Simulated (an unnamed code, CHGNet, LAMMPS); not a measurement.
How well does each level of theory give the surface energy (computed: mean of the (100), (110) and (111) faces) of bcc Mo?

Reference value: 2.9 J/m² (measured, 0 K, average face, approximate extrapolation to 0 K; as tabulated in Mehl and Papaconstantopoulos (1996), arXiv:mtrl-th/9602003).

Question: What do MEAM library.meam-Mo, CHGNet-r²SCAN, LDA, PBE, PBEsol, r²SCAN give, and how far is each from the reference?

Answer: 
| level (code) | value (J/m²) | difference (%) |
|---|---|---|
| MEAM library.meam-Mo (LAMMPS) | 1.73 | -40 |
| CHGNet-r²SCAN | 1.97 | -32 |
| LDA (unnamed code) | 3.45 | +19.0 |
| PBE (unnamed code) | 3.01 | +3.8 |
| PBEsol (unnamed code) | 3.34 | +15.2 |
| r²SCAN (unnamed code) | 3.24 | +11.7 |

Closest of the ranked levels: PBE (+3.8 %). Among them MEAM library.meam-Mo (-40 %) misses by most.

Computed faces are unreconstructed. Each level is taken at its own relaxed cell. The unnamed code's density-functional and Hartree–Fock values are scalar-relativistic unless marked +SOC, with PAW data made under PBE.

Empirical potentials (MEAM library.meam-Mo) are fitted to chosen data: where that held the value shown, agreement is built in, and what lay outside the fit can be far off. Machine-learned potentials (CHGNet-r²SCAN) are trained on DFT data, here of bulk crystals: surfaces lie outside it, so their energies test how far the potential carries over.

Differences are worked out from the printed values.

The unnamed code is a program for electronic structure.
